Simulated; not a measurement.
Cu (fcc (Cu type), space group No. 225) is relaxed with LDA in a plane-wave PAW code. What lattice parameters of the conventional cell result?

a = 3.518 Å.

Measured, for comparison: a (Å) 3.595 [static lattice; 0 K; as given in Gábor I. Csonka, John P. Perdew, Adrienn Ruzsinszky et al., Physical Review B (2009), arXiv:0903.4037] against 3.518. The calculation is for a static lattice.

Space group Fm-3m (fcc (Cu type)). Symmetry was held in the LDA relaxation. No spin polarisation was allowed.

Potentials: the later of the program's two PAW sets.
